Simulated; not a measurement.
We consider rock-salt AgBr, described by r²SCAN+rVV10 (PAW).

Settings: plane-wave cutoff 560 eV, 10×10×10 k mesh, Fermi–Dirac smearing 0.01 eV, no spin polarisation, scalar-relativistic PAW data made under PBE.

Computed at the level's own relaxed cell.

Q: What does this level give for the bulk modulus B0, pressure derivative B′ of the bulk modulus, smallest direct gap on the k points sampled and equilibrium volume per atom?

A: 
- bulk modulus B0 = 50.3 GPa
- pressure derivative B′ of the bulk modulus = 5.2
- smallest direct gap on the k points sampled = 3.26 eV
- equilibrium volume per atom = 23.56 Å³/atom

Measured, for comparison: bulk modulus 43.8 GPa (195 K, no zero-point or thermal correction; as tabulated in Jochym and Parlinski (2001), arXiv:1301.6254); equilibrium volume per atom 24.04 Å³/atom (temperature not stated, no zero-point or thermal correction; as tabulated in Jana et al. (2018), arXiv:1803.03840). Computed (rounded) less measured: bulk modulus +15 %, equilibrium volume per atom -2.0 %. A static lattice is as a rule a little smaller and stiffer than an uncorrected measurement, which narrows the difference in the equilibrium volume per atom and would widen misses of the other sign.

Spin–orbit coupling is not included.

The computed numbers hold no vibrational or temperature effects.

The result took very roughly 50 core-seconds.
